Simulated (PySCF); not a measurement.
# BNH3O (SMILES N[B]O): U-r2SCAN/cc-pVTZ (max memory mb 1860)

Aim: the vertical ionisation energy of BNH3O at U-r2SCAN/cc-pVTZ (max memory mb 1860), from 2 runs. The job is set up through a Python script.

Program for the calculation: PySCF 2.14.0.

## Step 1: Starting point

BNH3O has 6 atoms, charge 0, and is taken as a doublet. As SMILES, `N[B]O`. The coordinates come from a PBE0-D4/def2-TZVP relaxation. This is one conformer, not always the lowest.

Bond lengths: N1–B2 1.390 Å, B2–O3 1.359 Å, N1–H4 1.002 Å, N1–H5 1.010 Å, O3–H6 0.958 Å. Angles: N1–B2–O3 122.6°, B2–N1–H4 122.8°, B2–N1–H5 122.6°, B2–O3–H6 113.3°, H4–N1–H5 114.6°.

## Step 2: The energy at U-r2SCAN/cc-pVTZ (max memory mb 1860)

File job.py:

```python
from pyscf import gto, dft

mol = gto.Mole()
mol.atom = [
    ('N', (-0.781300, 0.184600, -0.560400)),
    ('B', (0.032600, -0.490400, 0.341500)),
    ('O', (1.270200, -0.047100, 0.684600)),
    ('H', (-1.694900, -0.139800, -0.815500)),
    ('H', (-0.498900, 1.042700, -1.012000)),
    ('H', (1.714300, -0.614000, 1.315700)),
]
mol.spin = 1
mol.max_memory = 1860
mol.verbose = 4
mol.basis = 'cc-pvtz'
mol.build()

mf = dft.UKS(mol)
mf.xc = 'r2scan'
mf.grids.level = 5
mf.conv_tol = 1e-10
mf.kernel()
if not mf.converged:
    mf = mf.newton().run(mf.mo_coeff, mf.mo_occ)

etot = mf.e_tot
print(f'total energy: {etot:.8f} hartree')
```

The run is started by

```bash
OMP_NUM_THREADS=1 python job.py
```

The log of the run:

```text
PySCF version 2.14.0

[INPUT] num. atoms = 6
[INPUT] num. electrons = 23
[INPUT] charge = 0
[INPUT] spin (= nelec alpha-beta = 2S) = 1
[INPUT] symmetry False subgroup None
[INPUT] Mole.unit = angstrom
[INPUT] Symbol           X                Y                Z      unit          X                Y                Z       unit  Magmom
[INPUT]  1 N     -0.781300000000   0.184600000000  -0.560400000000 AA   -1.476443021123   0.348843442595  -1.059002520206 Bohr   0.0
[INPUT]  2 B      0.032600000000  -0.490400000000   0.341500000000 AA    0.061605071661  -0.926721691487   0.645341471539 Bohr   0.0
[INPUT]  3 O      1.270200000000  -0.047100000000   0.684600000000 AA    2.400330123423  -0.089006100467   1.293706504877 Bohr   0.0
[INPUT]  4 H     -1.694900000000  -0.139800000000  -0.815500000000 AA   -3.202896808525  -0.264183712214  -1.541071654583 Bohr   0.0
[INPUT]  5 H     -0.498900000000   1.042700000000  -1.012000000000 AA   -0.942784363546   1.970417430084  -1.912402838060 Bohr   0.0
[INPUT]  6 H      1.714300000000  -0.614000000000   1.315700000000 AA    3.239557495342  -1.160291840483   2.486312662090 Bohr   0.0

nuclear repulsion = 61.4384600837431
number of shells = 45
number of NR pGTOs = 174
number of NR cGTOs = 132
basis = cc-pvtz
ecp = {}

******** <class 'pyscf.dft.uks.UKS'> ********
method = UKS
initial guess = minao
damping factor = 0
level_shift factor = 0
DIIS = <class 'pyscf.scf.diis.CDIIS'>
diis_start_cycle = 1
diis_space = 8
diis_damp = 0
SCF conv_tol = 1e-10
SCF conv_tol_grad = None
SCF max_cycles = 50
direct_scf = True
direct_scf_tol = 1e-13
number electrons alpha = 12  beta = 11
XC library pyscf.dft.libxc version 7.0.0
    S. Lehtola, C. Steigemann, M. J.T. Oliveira, and M. A.L. Marques.,  SoftwareX 7, 1–5 (2018)
XC functionals = r2scan
    J. W. Furness, A. D. Kaplan, J. Ning, J. P. Perdew, and J. Sun.,  J. Phys. Chem. Lett. 11, 8208-8215 (2020)
    J. W. Furness, A. D. Kaplan, J. Ning, J. P. Perdew, and J. Sun.,  J. Phys. Chem. Lett. 11, 9248-9248 (2020)
    J. W. Furness, A. D. Kaplan, J. Ning, J. P. Perdew, and J. Sun.,  J. Phys. Chem. Lett. 11, 8208-8215 (2020)
    J. W. Furness, A. D. Kaplan, J. Ning, J. P. Perdew, and J. Sun.,  J. Phys. Chem. Lett. 11, 9248-9248 (2020)
radial grids:
    Treutler-Ahlrichs [JCP 102, 346 (1995); DOI:10.1063/1.469408] (M4) radial grids

becke partition: Becke, JCP 88, 2547 (1988); DOI:10.1063/1.454033
pruning grids: <function nwchem_prune>
grids dens level: 5
symmetrized grids: False
atomic radii adjust function: <function treutler_atomic_radii_adjust>
small_rho_cutoff = 0
Set gradient conv threshold to 1e-05
tot grids = 198872
init E= -156.845561404919
[... the frontier-level lines of each cycle are left out ...]


cycle= 1 E= -156.518615935464  delta_E= 0.327  |g|= 0.554  |ddm|= 1.26
cycle= 2 E= -156.260155016359  delta_E= 0.258  |g|= 0.988  |ddm|= 0.816
cycle= 3 E= -156.625309137709  delta_E= -0.365  |g|= 0.122  |ddm|= 0.568
cycle= 4 E= -156.630916396982  delta_E= -0.00561  |g|= 0.0471  |ddm|= 0.0969
cycle= 5 E= -156.631680598978  delta_E= -0.000764  |g|= 0.0159  |ddm|= 0.0317
cycle= 6 E= -156.631805846382  delta_E= -0.000125  |g|= 0.00279  |ddm|= 0.0131
cycle= 7 E= -156.63180993817  delta_E= -4.09e-06  |g|= 0.000526  |ddm|= 0.00368
cycle= 8 E= -156.631810132458  delta_E= -1.94e-07  |g|= 0.000184  |ddm|= 0.000688
cycle= 9 E= -156.631810164507  delta_E= -3.2e-08  |g|= 4.88e-05  |ddm|= 0.000276
cycle= 10 E= -156.631810167863  delta_E= -3.36e-09  |g|= 1.69e-05  |ddm|= 8.7e-05
cycle= 11 E= -156.631810168079  delta_E= -2.17e-10  |g|= 3.49e-06  |ddm|= 2.15e-05
cycle= 12 E= -156.63181016809  delta_E= -1.08e-11  |g|= 9.74e-07  |ddm|= 5.79e-06
Extra cycle  E= -156.63181016809  delta_E= 6.82e-13  |g|= 1.33e-06  |ddm|= 1.63e-06
converged SCF energy = -156.63181016809  <S^2> = 0.75390567  2S+1 = 2.0039019
total energy: -156.63181017 hartree
```

Run time: 77 s. Hardware: 1 thread of AMD EPYC 7R43 (Zen 3), shared host; peak memory 0.85 GiB.

## Step 3: The singlet cation at the same level

File input.xyz:

```xyz
6

N     -0.781300     0.184600    -0.560400
B      0.032600    -0.490400     0.341500
O      1.270200    -0.047100     0.684600
H     -1.694900    -0.139800    -0.815500
H     -0.498900     1.042700    -1.012000
H      1.714300    -0.614000     1.315700
```

File calc.py:

```python
from pyscf import gto, dft

molecule = gto.M(
    atom='input.xyz',
    charge=1,
    max_memory=1860,
    verbose=3,
    basis='cc-pvtz',
)

ks = dft.RKS(molecule, xc='r2scan')
ks.grids.level = 5
ks.conv_tol = 1e-10
ks.kernel()
if not ks.converged:
    ks = ks.newton().run(ks.mo_coeff, ks.mo_occ)

energy = ks.e_tot
print('Final energy', energy)
```

The run is started by

```bash
OMP_NUM_THREADS=1 python calc.py
```

The log of the run:

```text
converged SCF energy = -156.334339855136
Final energy -156.33433985513594
```

It took 38 s on 1 thread of AMD EPYC 7R43 (Zen 3), shared host; peak memory 0.83 GiB.

## Step 4: Results

At U-r2SCAN/cc-pVTZ (max memory mb 1860):

| quantity | value |
| --- | --- |
| doublet BNH3O: total energy | -156.63181 Eh |
| doublet BNH3O: dipole moment | 0.49 D |
| doublet BNH3O: HOMO energy (highest over α and β) | -4.43 eV |
| doublet BNH3O: LUMO energy (lowest over α and β) | -1.11 eV |
| doublet BNH3O: ⟨S²⟩ | 0.754 |
| singlet cation: total energy | -156.33434 Eh |
| singlet cation: HOMO energy | -13.92 eV |
| singlet cation: LUMO energy | -11.07 eV |
| singlet cation: HOMO–LUMO gap | 2.85 eV |
| vertical ionisation energy (to the singlet cation) | 8.095 eV |

**Reading.** Removing an electron at fixed nuclei costs 8.09 eV (187 kcal/mol). Only the singlet of the ionised species was computed; a triplet could lie lower. Mulliken charges (doublet BNH3O) run from -0.27 on O3 to +0.24 on H6.
